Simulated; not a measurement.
# CHSi (doublet): PBE0, B3LYP, wB97M-V over a scan of the scale of all distances, 6-31G

How well do these functionals follow the top wave-function level for CHSi (doublet) over a scan of the scale of all distances?

Method: 6-31G, all electrons in the functionals; program: unnamed code, Gaussian basis.

Plan: PBE0, B3LYP, wB97M-V, at 0.882; 1.000; 1.130; 1.299; 1.479; 1.751; 1.986; 2.390.

12 further runs of the same task are left out: 2 for a known fault of the program, 9 that didn't finish, 1 set aside as unsound or not needed.

**1. The geometry**

The geometry derives from a PBE0/def2-TZVP stationary point (not a proven minimum). All distances are scaled together.

3 atoms, charge 0, spin multiplicity 2.

Atoms are counted from 1 here; the program's logs count them from 0.

Bond lengths: Si1–C2 1.682 Å, C2–H3 1.079 Å. Angles: Si1–C2–H3 180.0°.

No dispersion term is added; wB97M-V holds VV10 nonlocal correlation. B3LYP takes the VWN-RPA correlation.

The geometry shown and the zero of energy belong to the point 1.000. The yardstick, FCI, and other wave-function levels (R restricted, U unrestricted, valence and pair active spaces) come from earlier runs.

**2. PBE0, 0.882**

The input, in.yaml:

```yaml
crystal:
  periodic: [false, false, false]
  atoms:
    - {symbol: Si, position_ang: [0.000000, 0.000000, 1.306632]}
    - {symbol: C, position_ang: [0.000000, 0.000000, -0.177290]}
    - {symbol: H, position_ang: [0.000000, 0.000000, -1.129341]}
basis:
  gaussian: {orbitals: 6-31G}
magnetization: {spin_polarized: true, initial_magnetization: 1}
hamiltonian: {xc: {name: PBE0}}
output: {forces: true, orbitals: {seedname: orbitals}}
```

Command:

```
> dft run in.yaml --threads 1 --pin off --events-out ev --progress --plain --max-ram 2393MiB
```

The log of the run (excerpt; [...] marks lines left out):

```text
Functional definition: PBE0
  name "PBE0"
  cite "Adamo & Barone, J. Chem. Phys. 110, 6158 (1999) doi:10.1063/1.478522"
  cite "Perdew, Burke & Ernzerhof, Phys. Rev. Lett. 77, 3865 (1996) doi:10.1103/PhysRevLett.77.3865"
  parent pbe
[...]
299 factors; integrals over basis functions are off by at most 2.3e-4 eV
[...]
mean field -8918.93848649 eV, -327.7649439049 hartree, gradient 3.6e-7 eV, S^2 0.753480; 4 other end points of the search recorded, 0 dependent functions left out
[...]
reference -8918.93850357 eV, -327.7649445326 hartree; 11, 10 occupied and 13, 14 virtual orbitals, 299 factors
Total energy: -8918.93850357 eV, -327.7649445326 hartree
Atom 0 at     0.000000     0.000000     1.306632 Å, force    -0.000000    -0.000000    14.063004 eV/Å
Atom 1 at     0.000000     0.000000    -0.177290 Å, force     0.000000     0.000000    -7.187065 eV/Å
Atom 2 at     0.000000     0.000000    -1.129341 Å, force    -0.000000    -0.000000    -6.875939 eV/Å
Dipole moment:     0.000000     0.000000    -0.237184 e Å
```

Wall time 2.5 s (1 thread of Arm Neoverse V1, shared host).

From the report: ⟨S²⟩ of the determinant 0.753 (pure doublet: 0.75).

**3. PBE0, 1.000**

The input, in.yaml:

```yaml
crystal:
  periodic: [false, false, false]
  atoms:
    - {symbol: Si, position_ang: [0.000000, 0.000000, 1.481442]}
    - {symbol: C, position_ang: [0.000000, 0.000000, -0.201009]}
    - {symbol: H, position_ang: [0.000000, 0.000000, -1.280432]}
basis:
  gaussian: {orbitals: 6-31G}
magnetization: {spin_polarized: true, initial_magnetization: 1}
hamiltonian: {xc: {name: PBE0}}
output: {orbitals: {seedname: orbitals}}
```

The command is unchanged.

The log of the run (excerpt; [...] marks lines left out):

```text
Functional definition: PBE0
  name "PBE0"
  cite "Adamo & Barone, J. Chem. Phys. 110, 6158 (1999) doi:10.1063/1.478522"
  cite "Perdew, Burke & Ernzerhof, Phys. Rev. Lett. 77, 3865 (1996) doi:10.1103/PhysRevLett.77.3865"
  parent pbe
[...]
299 factors; integrals over basis functions are off by at most 2.4e-4 eV
[...]
mean field -8920.69771650 eV, -327.8295944155 hartree, gradient 4.1e-5 eV, S^2 0.759779; 1 other end points of the search recorded, 0 dependent functions left out
reference -8920.69773348 eV, -327.8295950393 hartree; 11, 10 occupied and 13, 14 virtual orbitals, 299 factors
Total energy: -8920.69773348 eV, -327.8295950393 hartree
```

Wall time 0.81 s (1 thread of Arm Neoverse V1, shared host).

From the report: ⟨S²⟩ of the determinant 0.760 (pure doublet: 0.75).

**4. PBE0, 1.130**

The input, in.yaml:

```yaml
crystal:
  periodic: [false, false, false]
  atoms:
    - {symbol: Si, position_ang: [0.000000, 0.000000, 1.674029]}
    - {symbol: C, position_ang: [0.000000, 0.000000, -0.227141]}
    - {symbol: H, position_ang: [0.000000, 0.000000, -1.446889]}
basis:
  gaussian: {orbitals: 6-31G}
magnetization: {spin_polarized: true, initial_magnetization: 1}
hamiltonian: {xc: {name: PBE0}}
output: {orbitals: {seedname: orbitals}}
```

Same command.

The log of the run (excerpt; [...] marks lines left out):

```text
Functional definition: PBE0
  name "PBE0"
  cite "Adamo & Barone, J. Chem. Phys. 110, 6158 (1999) doi:10.1063/1.478522"
  cite "Perdew, Burke & Ernzerhof, Phys. Rev. Lett. 77, 3865 (1996) doi:10.1103/PhysRevLett.77.3865"
  parent pbe
[...]
299 factors; integrals over basis functions are off by at most 2.7e-4 eV
[...]
mean field -8920.09163223 eV, -327.8073212291 hartree, gradient 1.4e-5 eV, S^2 0.854187; 2 other end points of the search recorded, 0 dependent functions left out
reference -8920.09164933 eV, -327.8073218577 hartree; 11, 10 occupied and 13, 14 virtual orbitals, 299 factors
Total energy: -8920.09164933 eV, -327.8073218577 hartree
```

Wall time 0.75 s (1 thread of Arm Neoverse V1, shared host).

From the report: ⟨S²⟩ of the determinant 0.854 (pure doublet: 0.75).

From 1.000: +14.0 kcal/mol.

The fields below are evaluated on a grid from the run's orbitals.

Frontier orbitals at PBE0/6-31G (alpha spin), with the share of their density that lies nearest to each atom:

| orbital | energy (eV) | lies on |
| --- | --- | --- |
| HOMO-1 | -7.43 | C2 73 %; Si1 23 % |
| HOMO | -6.72 | C2 72 %; Si1 23 % |
| LUMO | -2.09 | Si1 71 %; C2 26 % |

ELF in a plane through or near 3 of the atoms.

Ten even steps from ' ' (0.00) to '@' (1.00):
```
                                                        
                                                        
                                      ..::::::..        
                        ........  ....--==++++==..      
                      ..::::::......::==++****++::      
            ..----::::----====--::::==**##%%%%##==::    
          ::++####**++==++****++==----++##%%@@%%**--..  
        ..++%%@@@@@@%%******####**..    --##@@@@%%++::  
        ::##@@@@@@@@@@##--::**%%**..==++::==@@@@%%**::  
        --%%@@@@@@@@@@##----++%%##::%%##++--%%@@%%**--  
        --%%@@@@@@@@@@##====++%%##::%%**++--%%@@%%##--  
        ::##@@@@@@@@@@##--..**%%**  ++**::==@@@@%%**::  
        ..++%%@@@@@@%%******####**......--##@@@@%%++::  
          ::++####**++==++****++==----==##%%@@%%**--..  
            ..----::::----====--::::==**##%%%%##==::    
                      ..::::::......::==++****++::      
                        ........  ....--==++++--..      
                                      ..::::::..        
                                                        
                                                        
```
The map spans 8.5 Å across and 5.2 Å up, centred on the molecule. Atoms in the plane (x, y in Å): Si1 (1.7, 0.0), C2 (-0.2, 0.0), H3 (-1.4, 0.0).

log10 of the density (e/Å³) in the same plane.

Ten even steps from ' ' (-4.0) to '@' (1.8):
```
                        ..............::::......        
                  ......::::::::::::::::::::::::....    
              ....::::::----------------------::::....  
            ....::::--------------==========----::::....
          ....::::----========================----::....
        ....::----======++++++++==++++++++++====--::::..
        ..::----====++++++++++++++++++++++++++==----::..
        ::----==++++++**********************++++==--::::
      ..::--==++++******######******%%%%##****++==----::
      ..::--==++**######%%%%##****##@@@@%%****++==----::
      ..::--==++**######%%%%####**##@@@@%%****++==----::
      ..::--==++++******######******%%%%##****++==----::
        ::----==++++++**********************++++==--::::
        ..::----====++++++++++++++++++++++++++==----::..
        ....::----======++++++++==++++++++++====--::::..
          ....::::----========================----::....
            ..::::::--------------==========----::::....
              ....::::::----------------------::::....  
                  ......::::::::::::::::::::::::....    
                        ........................        
```
The map spans 8.5 Å across and 5.2 Å up, centred on the molecule. Atoms in the plane (x, y in Å): Si1 (1.7, 0.0), C2 (-0.2, 0.0), H3 (-1.4, 0.0).

On the surface of density 0.002 e/bohr³ the electrostatic potential runs from -0.79 V near C2 to 1.54 V near Si1.

The spin density lies nearest to C2 72 %; Si1 23 % (both signs).

**5. PBE0, 1.299**

The input, in.yaml:

```yaml
crystal:
  periodic: [false, false, false]
  atoms:
    - {symbol: Si, position_ang: [0.000000, 0.000000, 1.924393]}
    - {symbol: C, position_ang: [0.000000, 0.000000, -0.261111]}
    - {symbol: H, position_ang: [0.000000, 0.000000, -1.663282]}
basis:
  gaussian: {orbitals: 6-31G}
magnetization: {spin_polarized: true, initial_magnetization: 1}
hamiltonian: {xc: {name: PBE0}}
output: {forces: true, orbitals: {seedname: orbitals}}
```

Launched as before.

The log of the run:

```text
Functional definition: PBE0
  name "PBE0"
  cite "Adamo & Barone, J. Chem. Phys. 110, 6158 (1999) doi:10.1063/1.478522"
  cite "Perdew, Burke & Ernzerhof, Phys. Rev. Lett. 77, 3865 (1996) doi:10.1103/PhysRevLett.77.3865"
  parent pbe
  parameter a = 0.25
  parameter kappa = 0.804
  parameter beta = 0.06672455060314922
  exchange = (1 - a)*pbe_x(kappa = kappa, mu = beta*pi^2/3) + a*exact_x
  correlation = pbe_c(beta = beta)
299 factors; integrals over basis functions are off by at most 3.0e-4 eV
mean field evaluation 1: about -8913.4974 eV, gradient 2.5e1 eV
mean field evaluation 2: about -8881.6091 eV, gradient 5.6e1 eV
mean field evaluation 4: about -8917.8853 eV, gradient 2.4e0 eV
mean field evaluation 8: about -8917.9019 eV, gradient 7.6e-1 eV
mean field evaluation 16: about -8918.1869 eV, gradient 2.1e-5 eV
mean field evaluation 32: about -8917.9449 eV, gradient 8.7e-4 eV
mean field evaluation 64: about -8917.9449 eV, gradient 2.2e-5 eV
mean field -8918.18686526 eV, -327.7373223342 hartree, gradient 2.1e-5 eV, S^2 1.325987; 4 other end points of the search recorded, 0 dependent functions left out
the calculation of the forces begins
reference -8918.18688366 eV, -327.7373230105 hartree; 11, 10 occupied and 13, 14 virtual orbitals, 299 factors
Total energy: -8918.18688366 eV, -327.7373230105 hartree
Atom 0 at     0.000000     0.000000     1.924393 Å, force     0.000000     0.000000    -4.101653 eV/Å
Atom 1 at     0.000000     0.000000    -0.261111 Å, force     0.000000    -0.000000    -0.453715 eV/Å
Atom 2 at     0.000000     0.000000    -1.663282 Å, force    -0.000000    -0.000000     4.555368 eV/Å
Dipole moment:     0.000000    -0.000000     0.061996 e Å
```

It took 1.9 s on 1 thread of Arm Neoverse V1, shared host.

From the report: ⟨S²⟩ of the determinant 1.326 (pure doublet: 0.75). The determinant is far from a pure spin state, so its energy mixes those of several spin states (harmless only where they are near-degenerate, as at dissociation).

From 1.000: +57.9 kcal/mol.

**6. PBE0, 1.479**

The input, in.yaml:

```yaml
crystal:
  periodic: [false, false, false]
  atoms:
    - {symbol: Si, position_ang: [0.000000, 0.000000, 2.191052]}
    - {symbol: C, position_ang: [0.000000, 0.000000, -0.297293]}
    - {symbol: H, position_ang: [0.000000, 0.000000, -1.893759]}
basis:
  gaussian: {orbitals: 6-31G}
magnetization: {spin_polarized: true, initial_magnetization: 1}
hamiltonian: {xc: {name: PBE0}}
output: {orbitals: {seedname: orbitals}}
```

Same command.

The log of the run (excerpt; [...] marks lines left out):

```text
Functional definition: PBE0
  name "PBE0"
  cite "Adamo & Barone, J. Chem. Phys. 110, 6158 (1999) doi:10.1063/1.478522"
  cite "Perdew, Burke & Ernzerhof, Phys. Rev. Lett. 77, 3865 (1996) doi:10.1103/PhysRevLett.77.3865"
  parent pbe
[...]
299 factors; integrals over basis functions are off by at most 3.3e-4 eV
[...]
mean field -8916.15030713 eV, -327.6624802034 hartree, gradient 7.3e-5 eV, S^2 1.561976; 9 other end points of the search recorded, 0 dependent functions left out
reference -8916.15032722 eV, -327.6624809416 hartree; 11, 10 occupied and 13, 14 virtual orbitals, 299 factors
Total energy: -8916.15032722 eV, -327.6624809416 hartree
```

Wall time 2.3 s (1 thread of Arm Neoverse V1, shared host).

From the report: ⟨S²⟩ of the determinant 1.562 (pure doublet: 0.75). The determinant is far from a pure spin state, so its energy mixes those of several spin states (harmless only where they are near-degenerate, as at dissociation).

From 1.000: +104.9 kcal/mol.

**7. PBE0, 1.751**

The input, in.yaml:

```yaml
crystal:
  periodic: [false, false, false]
  atoms:
    - {symbol: Si, position_ang: [0.000000, 0.000000, 2.594004]}
    - {symbol: C, position_ang: [0.000000, 0.000000, -0.351967]}
    - {symbol: H, position_ang: [0.000000, 0.000000, -2.242037]}
basis:
  gaussian: {orbitals: 6-31G}
magnetization: {spin_polarized: true, initial_magnetization: 1}
hamiltonian: {xc: {name: PBE0}}
output: {orbitals: {seedname: orbitals}}
```

The command is unchanged.

The log of the run (excerpt; [...] marks lines left out):

```text
Functional definition: PBE0
  name "PBE0"
  cite "Adamo & Barone, J. Chem. Phys. 110, 6158 (1999) doi:10.1063/1.478522"
  cite "Perdew, Burke & Ernzerhof, Phys. Rev. Lett. 77, 3865 (1996) doi:10.1103/PhysRevLett.77.3865"
  parent pbe
[...]
299 factors; integrals over basis functions are off by at most 2.0e-4 eV
[...]
mean field -8913.82400105 eV, -327.5769900318 hartree, gradient 1.1e-5 eV, S^2 1.766731; 12 other end points of the search recorded, 0 dependent functions left out
reference -8913.82402520 eV, -327.5769909193 hartree; 11, 10 occupied and 13, 14 virtual orbitals, 299 factors
Total energy: -8913.82402520 eV, -327.5769909193 hartree
```

Wall time 3.2 s (1 thread of Arm Neoverse V1, shared host).

From the report: ⟨S²⟩ of the determinant 1.767 (pure doublet: 0.75). The determinant is far from a pure spin state, so its energy mixes those of several spin states (harmless only where they are near-degenerate, as at dissociation).

From 1.000: +158.5 kcal/mol.

**8. PBE0, 1.986**

The input, in.yaml:

```yaml
crystal:
  periodic: [false, false, false]
  atoms:
    - {symbol: Si, position_ang: [0.000000, 0.000000, 2.942143]}
    - {symbol: C, position_ang: [0.000000, 0.000000, -0.399205]}
    - {symbol: H, position_ang: [0.000000, 0.000000, -2.542939]}
basis:
  gaussian: {orbitals: 6-31G}
magnetization: {spin_polarized: true, initial_magnetization: 1}
hamiltonian: {xc: {name: PBE0}}
output: {forces: true, orbitals: {seedname: orbitals}}
```

The command is unchanged.

The log of the run:

```text
Functional definition: PBE0
  name "PBE0"
  cite "Adamo & Barone, J. Chem. Phys. 110, 6158 (1999) doi:10.1063/1.478522"
  cite "Perdew, Burke & Ernzerhof, Phys. Rev. Lett. 77, 3865 (1996) doi:10.1103/PhysRevLett.77.3865"
  parent pbe
  parameter a = 0.25
  parameter kappa = 0.804
  parameter beta = 0.06672455060314922
  exchange = (1 - a)*pbe_x(kappa = kappa, mu = beta*pi^2/3) + a*exact_x
  correlation = pbe_c(beta = beta)
299 factors; integrals over basis functions are off by at most 1.3e-4 eV
mean field evaluation 1: about -8894.0481 eV, gradient 3.4e1 eV
mean field evaluation 2: about -8757.4694 eV, gradient 8.0e1 eV
mean field evaluation 4: about -8903.7164 eV, gradient 2.5e1 eV
mean field evaluation 8: about -8903.7206 eV, gradient 2.5e1 eV
mean field evaluation 16: about -8912.7326 eV, gradient 1.9e-4 eV
mean field evaluation 32: about -8912.8927 eV, gradient 1.1e-2 eV
mean field evaluation 64: about -8912.9381 eV, gradient 1.7e-4 eV
mean field evaluation 96: about -8912.9381 eV, gradient 3.9e-10 eV
mean field evaluation 128: about -8909.6141 eV, gradient 1.3e1 eV
mean field evaluation 160: about -8912.9381 eV, gradient 5.8e-3 eV
mean field evaluation 192: about -8912.5508 eV, gradient 1.4e0 eV
mean field evaluation 224: about -8911.9325 eV, gradient 5.6e-6 eV
mean field evaluation 256: about -8912.3362 eV, gradient 2.8e-1 eV
mean field evaluation 288: about -8911.6258 eV, gradient 3.6e0 eV
mean field evaluation 320: about -8912.4979 eV, gradient 1.1e0 eV
mean field -8912.93813777 eV, -327.5444351566 hartree, gradient 4.1e-10 eV, S^2 2.284567; 25 other end points of the search recorded, 0 dependent functions left out
the calculation of the forces begins
reference -8912.93816468 eV, -327.5444361457 hartree; 11, 10 occupied and 13, 14 virtual orbitals, 299 factors
WARN: the results are in doubt because the forces break the atoms' symmetry
Total energy: -8912.93816468 eV, -327.5444361457 hartree
Atom 0 at     0.000000     0.000000     2.942143 Å, force     0.001073    -0.000000    -0.408724 eV/Å
Atom 1 at     0.000000     0.000000    -0.399205 Å, force    -0.002745     0.000000    -1.128011 eV/Å
Atom 2 at     0.000000     0.000000    -2.542939 Å, force     0.001672    -0.000000     1.536735 eV/Å
Dipole moment:     0.002853     0.000000    -0.025147 e Å
In doubt: the forces break the atoms' symmetry
```

Wall time 16 s (1 thread of Arm Neoverse V1, shared host).

From the report: ⟨S²⟩ of the determinant 2.285 (pure doublet: 0.75). The determinant is far from a pure spin state, so its energy mixes those of several spin states (harmless only where they are near-degenerate, as at dissociation). The program marks this result as in doubt; its last lines say why.

From 1.000: +178.9 kcal/mol.

**9. PBE0, 2.390**

The input, in.yaml:

```yaml
crystal:
  periodic: [false, false, false]
  atoms:
    - {symbol: Si, position_ang: [0.000000, 0.000000, 3.540646]}
    - {symbol: C, position_ang: [0.000000, 0.000000, -0.480412]}
    - {symbol: H, position_ang: [0.000000, 0.000000, -3.060233]}
basis:
  gaussian: {orbitals: 6-31G}
magnetization: {spin_polarized: true, initial_magnetization: 1}
hamiltonian: {xc: {name: PBE0}}
output: {orbitals: {seedname: orbitals}}
```

The command is unchanged.

The log of the run (excerpt; [...] marks lines left out):

```text
Functional definition: PBE0
  name "PBE0"
  cite "Adamo & Barone, J. Chem. Phys. 110, 6158 (1999) doi:10.1063/1.478522"
  cite "Perdew, Burke & Ernzerhof, Phys. Rev. Lett. 77, 3865 (1996) doi:10.1103/PhysRevLett.77.3865"
  parent pbe
[...]
299 factors; integrals over basis functions are off by at most 2.0e-4 eV
[...]
mean field -8912.42734197 eV, -327.5256637573 hartree, gradient 2.5e-6 eV, S^2 2.587254; 29 other end points of the search recorded, 0 dependent functions left out
reference -8912.42737093 eV, -327.5256648215 hartree; 11, 10 occupied and 13, 14 virtual orbitals, 299 factors
Total energy: -8912.42737093 eV, -327.5256648215 hartree
```

It took 27 s on 1 thread of Arm Neoverse V1, shared host.

From the report: ⟨S²⟩ of the determinant 2.587 (pure doublet: 0.75). The determinant is far from a pure spin state, so its energy mixes those of several spin states (harmless only where they are near-degenerate, as at dissociation).

From 1.000: +190.7 kcal/mol.

**10. B3LYP, 0.882**

The input, in.yaml:

```yaml
crystal:
  periodic: [false, false, false]
  atoms:
    - {symbol: Si, position_ang: [0.000000, 0.000000, 1.306632]}
    - {symbol: C, position_ang: [0.000000, 0.000000, -0.177290]}
    - {symbol: H, position_ang: [0.000000, 0.000000, -1.129341]}
basis:
  gaussian: {orbitals: 6-31G}
magnetization: {spin_polarized: true, initial_magnetization: 1}
hamiltonian: {xc: {name: B3LYP}}
```

Launched as before.

The log of the run (excerpt; [...] marks lines left out):

```text
Functional definition: B3LYP
  name "B3LYP"
  cite "Stephens, Devlin, Chabalowski & Frisch, J. Phys. Chem. 98, 11623 (1994) doi:10.1021/j100096a001"
  cite "Becke, Phys. Rev. A 38, 3098 (1988) doi:10.1103/PhysRevA.38.3098"
  cite "Lee, Yang & Parr, Phys. Rev. B 37, 785 (1988) doi:10.1103/PhysRevB.37.785"
  cite "Vosko, Wilk & Nusair, Can. J. Phys. 58, 1200 (1980) doi:10.1139/p80-159"
[...]
299 factors; integrals over basis functions are off by at most 2.3e-4 eV
[...]
mean field -8924.27038673 eV, -327.9608876248 hartree, gradient 5.6e-6 eV, S^2 0.752801; 5 other end points of the search recorded, 0 dependent functions left out
reference -8924.27054432 eV, -327.9608934159 hartree; 11, 10 occupied and 13, 14 virtual orbitals, 299 factors
Total energy: -8924.27054432 eV, -327.9608934159 hartree
```

Wall time 2.4 s (1 thread of Arm Neoverse V1, shared host).

From the report: ⟨S²⟩ of the determinant 0.753 (pure doublet: 0.75).

**11. B3LYP, 1.000**

The input, in.yaml:

```yaml
crystal:
  periodic: [false, false, false]
  atoms:
    - {symbol: Si, position_ang: [0.000000, 0.000000, 1.481442]}
    - {symbol: C, position_ang: [0.000000, 0.000000, -0.201009]}
    - {symbol: H, position_ang: [0.000000, 0.000000, -1.280432]}
basis:
  gaussian: {orbitals: 6-31G}
magnetization: {spin_polarized: true, initial_magnetization: 1}
hamiltonian: {xc: {name: B3LYP}}
```

Same command.

The log of the run (excerpt; [...] marks lines left out):

```text
Functional definition: B3LYP
  name "B3LYP"
  cite "Stephens, Devlin, Chabalowski & Frisch, J. Phys. Chem. 98, 11623 (1994) doi:10.1021/j100096a001"
  cite "Becke, Phys. Rev. A 38, 3098 (1988) doi:10.1103/PhysRevA.38.3098"
  cite "Lee, Yang & Parr, Phys. Rev. B 37, 785 (1988) doi:10.1103/PhysRevB.37.785"
  cite "Vosko, Wilk & Nusair, Can. J. Phys. 58, 1200 (1980) doi:10.1139/p80-159"
[...]
299 factors; integrals over basis functions are off by at most 2.4e-4 eV
[...]
mean field -8926.02680473 eV, -328.0254347954 hartree, gradient 9.0e-6 eV, S^2 0.756990; 0 other end points of the search recorded, 0 dependent functions left out
reference -8926.02696193 eV, -328.0254405725 hartree; 11, 10 occupied and 13, 14 virtual orbitals, 299 factors
Total energy: -8926.02696193 eV, -328.0254405725 hartree
```

Run time: 0.75 s. Hardware: 1 thread of Arm Neoverse V1, shared host.

From the report: ⟨S²⟩ of the determinant 0.757 (pure doublet: 0.75).

(Continued in part 2 of 3.)
